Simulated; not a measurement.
# AlC2 (quartet): trial inputs and their diagnosis at a displaced geometry (v1)

2 inputs are run for AlC2 (quartet) as typed; the log has to tell whether the result can be used and what must change.

Computed with an electronic-structure code, Gaussian basis. Level: the settings change from run to run.

28 further runs of the same task are left out: 2 for a known fault of the program, 14 that didn't finish, 12 set aside as unsound or not needed. Runs told in other sessions of the task aren't counted.

## 1. The system

The geometry is a PBE0/def2-TZVP stationary point (not a proven minimum) with its atoms shifted at random (size 0.040 Å).

3 atoms, charge 0, spin multiplicity 4.

Atoms are counted from 1 here; the program's logs count them from 0.

Bond lengths: C1–Al2 1.943 Å, Al2–C3 1.975 Å. Angles: C1–Al2–C3 177.4°.

## 2. Attempt 1

in.yaml reads:

```yaml
crystal:
  periodic: [false, false, false]
  atoms:
    - {symbol: C, position_ang: [-0.015433, -0.009008, 1.953040]}
    - {symbol: Al, position_ang: [-0.016266, -0.025151, 0.010487]}
    - {symbol: C, position_ang: [0.031698, 0.034159, -1.963527]}
basis:
  gaussian: {orbitals: def2-SVP}
correlation: {method: fic_mrcisd_q, electrons: outside_noble_gas, active_space: {window: {electrons: 5, orbitals: 5}}}
magnetization: {spin_polarized: true, initial_magnetization: 3}
```

The run is started by

```
$ dft run in.yaml --threads 1 --pin off --events-out ev --progress --plain --max-ram 2393MiB
```

Output:

```text
Error: invalid value for `correlation.active_space`: it starts from restricted Hartree–Fock orbitals; set hamiltonian.xc: hf without magnetization.spin_polarized
```

Run time: 0.03 s. Hardware: 1 thread of Arm Neoverse V2, shared host.

Diagnosis: The run was refused. An active space is asked on unrestricted orbitals. Cure: drop spin_polarized: true.

## 3. Attempt 2

in.yaml reads:

```yaml
crystal:
  periodic: [false, false, false]
  atoms:
    - {symbol: C, position_ang: [-0.015433, -0.009008, 1.953040]}
    - {symbol: Al, position_ang: [-0.016266, -0.025151, 0.010487]}
    - {symbol: C, position_ang: [0.031698, 0.034159, -1.963527]}
basis:
  gaussian: {orbitals: cc-pVDZ}
magnetization: {spin_polarized: false, initial_magnetization: 3}
correlation: {active_space: {ras: {orbitals: [4, 3, 32], electrons: 8, max_holes: 2, max_particles: 2}, fixed_orbitals: true}}
output: {forces: true}
```

The command is unchanged.

Output:

```text
Functional definition: HF
  name "HF"
  cite "Fock, Z. Phys. 61, 126 (1930) doi:10.1007/BF01340294"
  parent pbe
  exchange = exact_x
  correlation = 0
448 factors; integrals over basis functions are off by at most 5.5e-4 eV
mean field evaluation 1: about -8632.2462 eV, gradient 1.1e1 eV
mean field evaluation 2: about -8632.2481 eV, gradient 1.1e1 eV
mean field evaluation 4: about -8633.4935 eV, gradient 2.9e0 eV
mean field evaluation 8: about -8633.5929 eV, gradient 4.4e-1 eV
mean field evaluation 16: about -8633.7160 eV, gradient 4.1e-3 eV
mean field evaluation 32: about -8633.6360 eV, gradient 5.8e-1 eV
mean field evaluation 64: about -8633.7159 eV, gradient 5.7e-2 eV
mean field evaluation 96: about -8633.6450 eV, gradient 1.4e-1 eV
mean field evaluation 128: about -8627.5910 eV, gradient 2.3e1 eV
mean field evaluation 160: about -8633.8492 eV, gradient 5.2e-1 eV
mean field evaluation 192: about -8633.8523 eV, gradient 3.2e-3 eV
mean field evaluation 224: about -8632.5044 eV, gradient 8.3e-1 eV
mean field evaluation 256: about -8632.1418 eV, gradient 4.2e0 eV
mean field evaluation 288: about -8633.5592 eV, gradient 6.2e-1 eV
mean field evaluation 320: about -8633.6563 eV, gradient 1.9e0 eV
mean field -8633.85253738 eV, -317.2882285134 hartree, gradient 3.1e-6 eV, S^2 3.750000; 20 other end points of the search recorded, 0 dependent functions left out
reference -8633.85253738 eV, -317.2882285134 hartree; 14, 11 occupied and 32, 35 virtual orbitals, 448 factors
Error: 8 electrons in 39 orbitals form no window around the highest filled level of the reference
```

Wall time 4.4 s (1 thread of Arm Neoverse V2, shared host).

Diagnosis: The run stopped with an error. The electron count of the restricted space is wrong. To mend it, count the correlated electrons again.

## 4. How the runs ended

```csv
attempt,level,ended,cause,time
1,"MRCISD+Q(5,5)/def2-SVP",refused,an active space is asked on unrestricted orbitals,0.03 s
2,CISD/cc-pVDZ,stopped by an error,the electron count of the restricted space is wrong,4.4 s
```

1 refused, 1 stopped by an error.
